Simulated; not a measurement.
GaSb:
```cif
data_GaSb
_chemical_formula_sum 'Ga1 Sb1'
_space_group_name_H-M_alt 'P 1'
_space_group_IT_number 1
_cell_length_a 4.32182
_cell_length_b 4.32182
_cell_length_c 4.32182
_cell_angle_alpha 60.000
_cell_angle_beta 60.000
_cell_angle_gamma 60.000
loop_
_space_group_symop_operation_xyz
  'x, y, z'
loop_
_atom_site_label
_atom_site_type_symbol
_atom_site_fract_x
_atom_site_fract_y
_atom_site_fract_z
_atom_site_occupancy
Ga1 Ga 0.00000 0.00000 0.00000 1
Sb1 Sb 0.25000 0.25000 0.25000 1
```

Relaxed with PBEsol. Plane-wave PAW PBEsol gives no gap.

Task: What gap does HSE06 give on the same cell (PAW)?

Result: 0.85 eV. The hybrid was solved on a coarser mesh and at special points; its gap is the smallest among all of these. On such a mesh it can open a false gap in a semimetal.

```tsv
k	v1 PBEsol	c1 PBEsol	v1 HSE06	c1 HSE06
Γ	0.00	0.00	0.00	0.85
X	-2.59	0.85	?	?
L	-1.16	0.36	?	?
W	-3.16	3.68	?	?
K	-2.20	1.34	?	?
```

Task: Top valence (v1) and lowest conduction level (c1) in eV from each method's valence maximum (which need not be a listed point): supply the withheld HSE06 values.

Result: 
- W, v1 HSE06: -3.39
- W, c1 HSE06: 4.53
- K, v1 HSE06: -2.39
- K, c1 HSE06: 1.97
- X, v1 HSE06: -2.81
- X, c1 HSE06: 1.44
- L, v1 HSE06: -1.25
- L, c1 HSE06: 1.03

Cost on shared cores: the PBEsol run (SCF on a 12×12×12 mesh, then bands and DOS) roughly 17 core-seconds, the HSE06 run (SCF on 6×6×6, then a few points) about 70 core-seconds (a rough figure); the tasks are unlike.

Space group F-43m (zinc blende). The cell was relaxed with PBEsol under the symmetry of its start; phonons on a q-mesh show no instability. The measured gap is 0.84 eV (E0, Γ; static lattice; as given in arXiv:2302.06325), which this level misses. Spin–orbit coupling is left out wherever it is not named.

Potentials: the earlier of the program's two PAW sets. The files were generated under PBE; for other functionals the program regenerates the frozen cores, and for LDA and PBEsol the local potential too.
